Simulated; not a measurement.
# C₂H₄ (singlet): correlated methods under varied settings at a displaced geometry (v2)

Aim: run C₂H₄ (singlet) at one geometry under a spread of methods and options, and see what each costs and gives.

The runs use an electronic-structure code, Gaussian basis; the settings change from run to run.

9 further runs of the same task are left out: 1 for a mislabelled method, 4 that didn't finish, 4 set aside as unsound or not needed.

## 1. The geometry

The geometry is a PBE0/def2-TZVP stationary point (not a proven minimum) with its atoms shifted at random (size 0.100 Å).

6 atoms, charge 0, spin multiplicity 1.

Atoms are counted from 1 here; the program's logs count them from 0.

Bond lengths: C1–C2 1.322 Å, C1–H3 1.070 Å, C1–H4 1.164 Å, C2–H5 1.053 Å, C2–H6 1.212 Å. Angles: C2–C1–H3 121.0°, C2–C1–H4 120.6°, H3–C1–H4 116.8°, C1–C2–H5 128.5°, C1–C2–H6 120.1°, H5–C2–H6 107.7°.

## 2. BCCD/6-31G*

The input, in.yaml:

```yaml
crystal:
  periodic: [false, false, false]
  atoms:
    - {symbol: C, position_ang: [0.076923, 0.006476, 0.660782]}
    - {symbol: C, position_ang: [-0.087951, 0.014849, -0.650600]}
    - {symbol: H, position_ang: [-0.011331, 0.905606, 1.233682]}
    - {symbol: H, position_ang: [0.071778, -0.996024, 1.251896]}
    - {symbol: H, position_ang: [-0.031281, 0.831203, -1.312936]}
    - {symbol: H, position_ang: [0.102249, -0.994894, -1.293969]}
basis:
  gaussian: {orbitals: "6-31G*", fitting: {mean_field: def2-universal-jkfit}}
magnetization: {spin_polarized: true, initial_magnetization: 0}
hamiltonian: {xc: {name: PBE}, pseudopotentials: {relativity: scalar}}
correlation: {method: bccd, electrons: outside_noble_gas}
output: {forces: true}
```

Started as:

```sh
> dft run in.yaml --threads 1 --pin off --events-out ev --progress --plain --max-ram 2176MiB
```

What it wrote (excerpt; [...] marks lines left out):

```text
Functional definition: PBE
  name "PBE"
  cite "Perdew, Burke & Ernzerhof, Phys. Rev. Lett. 77, 3865 (1996) doi:10.1103/PhysRevLett.77.3865"
  parent pbe
[...]
222 factors; integrals over basis functions are off by at most 6.8e-2 eV
[...]
mean field -2135.49405750 eV, -78.4779591232 hartree, gradient 1.7e-6 eV, S^2 0.000000; 0 other end points of the search recorded, 0 dependent functions left out
2 core orbitals not correlated: weight in the atoms' cores, before any rotation towards them, 1.000 or more for the frozen orbitals, at most 0.000 for the correlated occupied ones
reference -2123.15037015 eV, -78.0243369800 hartree; 6, 6 occupied and 30, 30 virtual orbitals, 222 factors
second order -7.28260538 eV of doubles, -0.25713874 eV of singles
cycle   1  -7.71442241 eV  change   -1.9e-1 eV  update   7.4e-2
[...]
cycle  10  -8.04236121 eV  change    2.5e-7 eV  update   1.2e-6
[...]
Total energy: -2131.19273136 eV, -78.3198883032 hartree
Relativity: scalar
Atom 0 at     0.076923     0.006476     0.660782 Å, force    -0.814641    -2.153607     1.526786 eV/Å
Atom 1 at    -0.087951     0.014849    -0.650600 Å, force     1.670061    -4.024407    -2.371008 eV/Å
Atom 2 at    -0.011331     0.905606     1.233682 Å, force     0.144226     0.536977     0.493836 eV/Å
Atom 3 at     0.071778    -0.996024     1.251896 Å, force     0.228840     1.922483    -1.054465 eV/Å
Atom 4 at    -0.031281     0.831203    -1.312936 Å, force    -0.355546     1.537176    -0.356455 eV/Å
Atom 5 at     0.102249    -0.994894    -1.293969 Å, force    -0.872940     2.181378     1.761306 eV/Å
Dipole moment:     0.016325     0.026483     0.005369 e Å
```

Wall time 2.6 s (1 thread of Arm Neoverse V2, shared host).

From the report: ⟨S²⟩ of the determinant 0.000 (pure singlet: 0.00); correlation -8.0424 eV; largest double amplitude 0.14.

## 3. CCSD(T)/def2-mTZVP

Changes to in.yaml since step 2:

```diff
@@ -10,6 +10,5 @@
 basis:
-  gaussian: {orbitals: "6-31G*", fitting: {mean_field: def2-universal-jkfit}}
+  gaussian: {orbitals: def2-mTZVP}
 magnetization: {spin_polarized: true, initial_magnetization: 0}
-hamiltonian: {xc: {name: PBE}, pseudopotentials: {relativity: scalar}}
-correlation: {method: bccd, electrons: outside_noble_gas}
-output: {forces: true}
+hamiltonian: {xc: {name: PBE}}
+correlation: {method: ccsd_t, electrons: outside_noble_gas}
```

Same command.

What it wrote (excerpt; [...] marks lines left out):

```text
Functional definition: PBE
  name "PBE"
  cite "Perdew, Burke & Ernzerhof, Phys. Rev. Lett. 77, 3865 (1996) doi:10.1103/PhysRevLett.77.3865"
  parent pbe
[...]
496 factors; integrals over basis functions are off by at most 1.3e-3 eV
[...]
mean field -2135.42298073 eV, -78.4753471001 hartree, gradient 7.3e-6 eV, S^2 0.000000; 0 other end points of the search recorded, 0 dependent functions left out
2 core orbitals not correlated: weight in the atoms' cores, before any rotation towards them, 1.000 or more for the frozen orbitals, at most 0.000 for the correlated occupied ones
reference -2122.92575535 eV, -78.0160825383 hartree; 6, 6 occupied and 42, 42 virtual orbitals, 496 factors
second order -7.64083627 eV of doubles, -0.33664429 eV of singles
cycle   1  -8.00459734 eV  change   -4.2e-2 eV  update   7.3e-2
[...]
cycle   8  -8.34929408 eV  change   -1.4e-5 eV  update   1.1e-5
perturbative correction -0.34028785 eV, -0.0125053477 hartree
Total energy: -2131.61533728 eV, -78.3354187842 hartree
```

Wall time 1.7 s (1 thread of Arm Neoverse V2, shared host).

From the report: ⟨S²⟩ of the determinant 0.000 (pure singlet: 0.00); correlation -8.6896 eV; T1 0.010; largest double amplitude 0.12. The orbitals are Kohn-Sham ones, so correlation energy and T1 don't compare with those on Hartree-Fock orbitals.

## 4. HF/def2-SVP

Changes to in.yaml since step 3:

```diff
@@ -10,5 +10,5 @@
 basis:
-  gaussian: {orbitals: def2-mTZVP}
-magnetization: {spin_polarized: true, initial_magnetization: 0}
-hamiltonian: {xc: {name: PBE}}
-correlation: {method: ccsd_t, electrons: outside_noble_gas}
+  gaussian: {orbitals: def2-SVP}
+magnetization: {spin_polarized: false}
+hamiltonian: {xc: hf}
+output: {orbitals: {seedname: orbitals}}
```

The command is unchanged.

What it wrote:

```text
Functional definition: HF
  name "HF"
  cite "Fock, Z. Phys. 61, 126 (1930) doi:10.1007/BF01340294"
  parent pbe
  exchange = exact_x
  correlation = 0
620 factors; their error is unknown
mean field evaluation 1: about -2120.1110 eV, gradient 2.0e1 eV
mean field evaluation 2: about -2121.1663 eV, gradient 6.4e0 eV
mean field evaluation 4: about -2121.2893 eV, gradient 1.2e-1 eV
mean field evaluation 8: about -2121.3227 eV, gradient 2.1e-1 eV
mean field -2121.32285048 eV, -77.9571768710 hartree, gradient 8.0e-5 eV, S^2 0.000000; 0 other end points of the search recorded, 0 dependent functions left out
reference -2121.32285048 eV, -77.9571768710 hartree; 8, 8 occupied and 40, 40 virtual orbitals, 620 factors
Total energy: -2121.32285048 eV, -77.9571768710 hartree
```

It took 0.12 s on 1 thread of Arm Neoverse V2, shared host.

## 5. BCCD on UHF/def2-mTZVP

Changes to in.yaml since step 4:

```diff
@@ -10,5 +10,4 @@
 basis:
-  gaussian: {orbitals: def2-SVP}
-magnetization: {spin_polarized: false}
-hamiltonian: {xc: hf}
-output: {orbitals: {seedname: orbitals}}
+  gaussian: {orbitals: def2-mTZVP}
+magnetization: {spin_polarized: true, initial_magnetization: 0}
+correlation: {method: bccd, electrons: valence}
```

Same command.

What it wrote (excerpt; [...] marks lines left out):

```text
Functional definition: HF
  name "HF"
  cite "Fock, Z. Phys. 61, 126 (1930) doi:10.1007/BF01340294"
  parent pbe
[...]
496 factors; integrals over basis functions are off by at most 1.3e-3 eV
[...]
mean field -2123.35580159 eV, -78.0318864462 hartree, gradient 9.3e-6 eV, S^2 0.024000; 4 other end points of the search recorded, 0 dependent functions left out
2 core orbitals not correlated: weight in the atoms' cores, before any rotation towards them, 1.000 or more for the frozen orbitals, at most 0.000 for the correlated occupied ones
reference -2123.35580159 eV, -78.0318864462 hartree; 6, 6 occupied and 42, 42 virtual orbitals, 496 factors
second order -7.22499128 eV of doubles, -0.00000000 eV of singles
cycle   1  -7.63122223 eV  change   -4.1e-1 eV  update   7.2e-2
[...]
cycle  10  -7.98337736 eV  change    3.4e-6 eV  update   1.4e-5
Total energy: -2131.33917895 eV, -78.3252701528 hartree
```

Run time: 1.5 s. Hardware: 1 thread of Arm Neoverse V2, shared host.

From the report: ⟨S²⟩ of the determinant 0.024 (pure singlet: 0.00); correlation -7.9834 eV; largest double amplitude 0.12.

## 6. BCCD(T)/def2-SVP

Changes to in.yaml since step 5:

```diff
@@ -10,4 +10,5 @@
 basis:
-  gaussian: {orbitals: def2-mTZVP}
-magnetization: {spin_polarized: true, initial_magnetization: 0}
-correlation: {method: bccd, electrons: valence}
+  gaussian: {orbitals: def2-SVP}
+magnetization: {spin_polarized: false}
+hamiltonian: {xc: {name: PBE0}}
+correlation: {method: bccd_t, electrons: outside_noble_gas}
```

The command is unchanged.

What it wrote (excerpt; [...] marks lines left out):

```text
Functional definition: PBE0
  name "PBE0"
  cite "Adamo & Barone, J. Chem. Phys. 110, 6158 (1999) doi:10.1063/1.478522"
  cite "Perdew, Burke & Ernzerhof, Phys. Rev. Lett. 77, 3865 (1996) doi:10.1103/PhysRevLett.77.3865"
  parent pbe
[...]
500 factors; integrals over basis functions are off by at most 1.6e-3 eV
[...]
mean field -2133.59489647 eV, -78.4081662425 hartree, gradient 1.1e-6 eV, S^2 0.000000; 0 other end points of the search recorded, 0 dependent functions left out
2 core orbitals not correlated: weight in the atoms' cores, before any rotation towards them, 1.000 or more for the frozen orbitals, at most 0.000 for the correlated occupied ones
reference -2121.11989663 eV, -77.9497184543 hartree; 6, 6 occupied and 40, 40 virtual orbitals, 500 factors
second order -7.76055239 eV of doubles, -0.16255294 eV of singles
cycle   1  -8.23159851 eV  change   -3.2e-1 eV  update   6.8e-2
[...]
cycle   8  -8.53660770 eV  change   -1.0e-5 eV  update   1.5e-5
perturbative correction -0.29208921 eV, -0.0107340805 hartree
Total energy: -2129.94859353 eV, -78.2741670814 hartree
```

Run time: 0.99 s. Hardware: 1 thread of Arm Neoverse V2, shared host.

From the report: correlation -8.8287 eV; largest double amplitude 0.14.

## 7. The runs in one table

| level | correlated | functions | energy (eV) | time |
| --- | --- | --- | --- | --- |
| BCCD/6-31G* (on PBE orbitals, relativity set) | outside noble gas | 38 | -2131.1927 | 2.6 s |
| CCSD(T)/def2-mTZVP (on PBE orbitals) | outside noble gas | 50 | -2131.6153 | 1.7 s |
| HF/def2-SVP |  | 48 | -2121.3229 | 0.12 s |
| BCCD on UHF/def2-mTZVP | valence | 50 | -2131.3392 | 1.5 s |
| BCCD(T)/def2-SVP (on PBE0 orbitals) | outside noble gas | 48 | -2129.9486 | 0.99 s |

## 8. Summary of results

| quantity | value |
| --- | --- |
| runs | 5 |
| quickest | HF/def2-SVP, 0.12 s |
| slowest | BCCD/6-31G* (on PBE orbitals, relativity set), 2.6 s |

What this shows: Total energies in different bases, with other cores or another treatment of relativity can't be set against each other. BCCD/6-31G* (on PBE orbitals, relativity set) took 22 times as long as HF/def2-SVP; the jobs differ in more than the method.
